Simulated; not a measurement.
**SiNH₂ (quartet): correlated methods under varied settings at a displaced geometry (v2)**

Aim: run SiNH₂ (quartet) at one geometry under a spread of methods and options, and see what each costs and gives.

Computed with an electronic-structure code, Gaussian basis. Level: the settings change from run to run.

24 further runs of the same task are left out: 10 that didn't finish, 14 set aside as unsound or not needed.

## Step 1: The geometry

The geometry is a PBE0/def2-TZVP stationary point (not a proven minimum) with its atoms shifted at random (size 0.100 Å).

4 atoms, charge 0, spin multiplicity 4.

Atoms are counted from 1 here; the program's logs count them from 0.

Bond lengths: Si1–N2 1.844 Å, Si1–H3 1.453 Å, Si1–H4 1.551 Å. Angles: N2–Si1–H3 117.5°, N2–Si1–H4 117.2°, H3–Si1–H4 124.6°.

## Step 2: BCCD(T) on ROHF/def2-SVP

Contents of in.yaml:

```yaml
crystal:
  periodic: [false, false, false]
  atoms:
    - {symbol: Si, position_ang: [0.054491, -0.000297, 0.551520]}
    - {symbol: N, position_ang: [-0.110383, 0.008077, -1.285400]}
    - {symbol: H, position_ang: [-0.033763, 1.277611, 1.238239]}
    - {symbol: H, position_ang: [0.049346, -1.381575, 1.256453]}
basis:
  gaussian: {orbitals: def2-SVP}
magnetization: {spin_polarized: false, initial_magnetization: 3}
correlation: {method: bccd_t, electrons: all}
output: {forces: true}
```

On the command line:

```console
dft run in.yaml --threads 1 --pin off --events-out ev --progress --plain --max-ram 2393MiB
```

Standard output, cut to the lines that bear on the results:

```text
Functional definition: HF
  name "HF"
  cite "Fock, Z. Phys. 61, 126 (1930) doi:10.1007/BF01340294"
  parent pbe
[...]
411 factors; integrals over basis functions are off by at most 1.1e-3 eV
[...]
mean field -9367.79446494 eV, -344.2600968674 hartree, gradient 2.1e-6 eV, S^2 3.750000; 4 other end points of the search recorded, 0 dependent functions left out
[...]
determinant -9367.79446494 eV, -344.2600968674 hartree, with singles and doubles -9374.15551559 eV, -344.4938611671 hartree
determinant -9365.90988263 eV, -344.1908397449 hartree, with singles and doubles -9372.39048000 eV, -344.4289973057 hartree
determinant -9365.70061481 eV, -344.1831492942 hartree, with singles and doubles -9372.02553297 eV, -344.4155857495 hartree
reference -9367.79446494 eV, -344.2600968674 hartree; 13, 10 occupied and 29, 32 virtual orbitals, 411 factors
second order -5.21756916 eV of doubles, -0.14642174 eV of singles
cycle   1  -6.36070078 eV  change    3.5e-4 eV  update   6.1e-3
[...]
cycle  15  -6.35807343 eV  change   -3.1e-7 eV  update   5.2e-7
perturbative correction -0.15090482 eV, -0.0055456498 hartree
[...]
Total energy: -9374.30344319 eV, -344.4992974061 hartree
Atom 0 at     0.054491    -0.000297     0.551520 Å, force     0.963031    -1.446797     0.906983 eV/Å
Atom 1 at    -0.110383     0.008077    -1.285400 Å, force    -0.295612    -0.012956    -0.584270 eV/Å
Atom 2 at    -0.033763     1.277611     1.238239 Å, force    -0.355790     0.256553     0.228374 eV/Å
Atom 3 at     0.049346    -1.381575     1.256453 Å, force    -0.311629     1.203200    -0.551087 eV/Å
Dipole moment:    -0.040324     0.010651     0.298829 e Å
```

Run time: 20 s. Hardware: 1 thread of Arm Neoverse V1, shared host.

From the report: correlation -6.5090 eV; largest double amplitude 0.05.

## Step 3: BCCD on ROHF/cc-pVDZ

Changes to in.yaml since step 2:

```diff
@@ -8,5 +8,5 @@
 basis:
-  gaussian: {orbitals: def2-SVP}
+  gaussian: {orbitals: cc-pVDZ}
 magnetization: {spin_polarized: false, initial_magnetization: 3}
-correlation: {method: bccd_t, electrons: all}
-output: {forces: true}
+correlation: {method: bccd, electrons: outside_noble_gas}
+scf: {omitted_lower_state_checks: [cluster_reference]}
```

The command is unchanged.

Standard output, cut to the lines that bear on the results:

```text
Functional definition: HF
  name "HF"
  cite "Fock, Z. Phys. 61, 126 (1930) doi:10.1007/BF01340294"
  parent pbe
[...]
405 factors; integrals over basis functions are off by at most 1.2e-3 eV
[...]
mean field -9371.69475869 eV, -344.4034300191 hartree, gradient 1.9e-6 eV, S^2 3.750000; 2 other end points of the search recorded, 0 dependent functions left out
6 core orbitals not correlated: weight in the atoms' cores, before any rotation towards them, 1.000 or more for the frozen orbitals, at most 0.000 for the correlated occupied ones
reference -9371.69475869 eV, -344.4034300191 hartree; 7, 4 occupied and 29, 32 virtual orbitals, 405 factors
second order -4.98005791 eV of doubles, -0.14278278 eV of singles
cycle   1  -5.89510659 eV  change   -7.7e-1 eV  update   6.6e-2
[...]
cycle  15  -6.16884599 eV  change   -1.3e-6 eV  update   7.3e-6
Total energy: -9377.86360468 eV, -344.6301309277 hartree
Checks for a lower state left out: cluster_reference
```

It took 1.5 s on 1 thread of Arm Neoverse V1, shared host.

From the report: correlation -6.1688 eV; largest double amplitude 0.05.

## Step 4: CCSD on UHF/cc-pVDZ

Changes to in.yaml since step 3:

```diff
@@ -9,4 +9,4 @@
   gaussian: {orbitals: cc-pVDZ}
-magnetization: {spin_polarized: false, initial_magnetization: 3}
-correlation: {method: bccd, electrons: outside_noble_gas}
-scf: {omitted_lower_state_checks: [cluster_reference]}
+magnetization: {spin_polarized: true, initial_magnetization: 3}
+correlation: {method: ccsd, electrons: outside_noble_gas}
+accuracy: high
```

Same command.

Standard output, cut to the lines that bear on the results:

```text
Functional definition: HF
  name "HF"
  cite "Fock, Z. Phys. 61, 126 (1930) doi:10.1007/BF01340294"
  parent pbe
[...]
885 factors; integrals over basis functions are off by at most 3.8e-9 eV
[...]
mean field -9371.93692775 eV, -344.4123295680 hartree, gradient 1.6e-8 eV, S^2 3.777475; 3 other end points of the search recorded, 0 dependent functions left out
determinant -9371.93692775 eV, -344.4123295680 hartree, with singles and doubles -9377.87121359 eV, -344.6304105499 hartree
determinant -9369.97547238 eV, -344.3402474125 hartree, with singles and doubles -9376.08457306 eV, -344.5647527216 hartree
determinant -9369.73395028 eV, -344.3313716391 hartree, with singles and doubles -9375.68467202 eV, -344.5500566293 hartree
determinant -9368.63771213 eV, -344.2910856301 hartree, with singles and doubles -9374.89138989 eV, -344.5209040487 hartree
6 core orbitals not correlated: weight in the atoms' cores, before any rotation towards them, 1.000 or more for the frozen orbitals, at most 0.000 for the correlated occupied ones
reference -9371.93692775 eV, -344.4123295680 hartree; 7, 4 occupied and 29, 32 virtual orbitals, 885 factors
second order -4.87739075 eV of doubles, -0.00000000 eV of singles
cycle   1  -5.93460640 eV  change   -3.2e-4 eV  update   1.2e-3
[...]
cycle  29  -5.93531141 eV  change   2.4e-10 eV  update  9.2e-10
Total energy: -9377.87223916 eV, -344.6304482391 hartree
```

Wall time 4.8 s (1 thread of Arm Neoverse V1, shared host).

From the report: ⟨S²⟩ of the determinant 3.777 (pure quartet: 3.75); correlation -5.9353 eV; T1 0.017; largest double amplitude 0.05.

## Step 5: CCSDT/cc-pVDZ

Changes to in.yaml since step 4:

```diff
@@ -10,3 +10,3 @@
 magnetization: {spin_polarized: true, initial_magnetization: 3}
-correlation: {method: ccsd, electrons: outside_noble_gas}
-accuracy: high
+hamiltonian: {xc: {name: r2SCAN}}
+correlation: {method: ccsdt, electrons: outside_noble_gas}
```

Launched as before.

Standard output, cut to the lines that bear on the results:

```text
Functional definition: r2SCAN
  name "r2SCAN"
  cite "Furness, Kaplan, Ning, Perdew & Sun, J. Phys. Chem. Lett. 11, 8208 (2020) doi:10.1021/acs.jpclett.0c02405"
  cite "Furness, Kaplan, Ning, Perdew & Sun, J. Phys. Chem. Lett. 11, 9248 (2020) doi:10.1021/acs.jpclett.0c03077"
  parent r2scan
[...]
778 factors; integrals over basis functions are off by at most 2.2e-7 eV
[...]
mean field -9393.10268873 eV, -345.1901569371 hartree, gradient 2.7e-6 eV, S^2 3.765433; 0 other end points of the search recorded, 0 dependent functions left out
6 core orbitals not correlated: weight in the atoms' cores, before any rotation towards them, 1.000 or more for the frozen orbitals, at most 0.000 for the correlated occupied ones
reference -9371.59111020 eV, -344.3996210072 hartree; 7, 4 occupied and 29, 32 virtual orbitals, 778 factors
second order -5.15731049 eV of doubles, -0.20859760 eV of singles
cycle   1  -5.94660472 eV  change   -5.8e-1 eV  update   7.0e-2
[...]
cycle  25  -6.40454745 eV  change   -4.2e-7 eV  update   5.6e-7
Total energy: -9377.99565765 eV, -344.6349837849 hartree
```

It took 33 s on 1 thread of Arm Neoverse V1, shared host.

From the report: ⟨S²⟩ of the determinant 3.765 (pure quartet: 3.75); correlation -6.4045 eV; T1 0.015; largest double amplitude 0.06. The orbitals are Kohn-Sham ones, so correlation energy and T1 don't compare with those on Hartree-Fock orbitals.

## Step 6: All runs side by side

Where basis and cores are those of an earlier UCCSDT(Q)/cc-pVDZ run (-9378.0517 eV), and the state is the same kind, the miss against it is given.

```
                             level         correlated  functions  energy (eV)  from UCCSDT(Q) (meV)   time
          BCCD(T) on ROHF/def2-SVP                all         42   -9374.3034                         20 s
              BCCD on ROHF/cc-pVDZ  outside noble gas         42   -9377.8636                 188.1  1.5 s
               CCSD on UHF/cc-pVDZ  outside noble gas         42   -9377.8722                 179.4  4.8 s
CCSDT/cc-pVDZ (on r2SCAN orbitals)  outside noble gas         42   -9377.9957                  56.0   33 s
```

## Step 7: Results

| quantity | value |
| --- | --- |
| runs | 4 |
| quickest | BCCD on ROHF/cc-pVDZ, 1.5 s |
| slowest | CCSDT/cc-pVDZ (on r2SCAN orbitals), 33 s |

What this shows: Total energies in different bases, with other cores or another treatment of relativity can't be set against each other. CCSDT/cc-pVDZ (on r2SCAN orbitals) took 22 times as long as BCCD on ROHF/cc-pVDZ; the jobs differ in more than the method. Among the correlated runs with a miss given, it spans +56 to +188 meV. Cores frozen from Kohn-Sham orbitals shift the total energy.
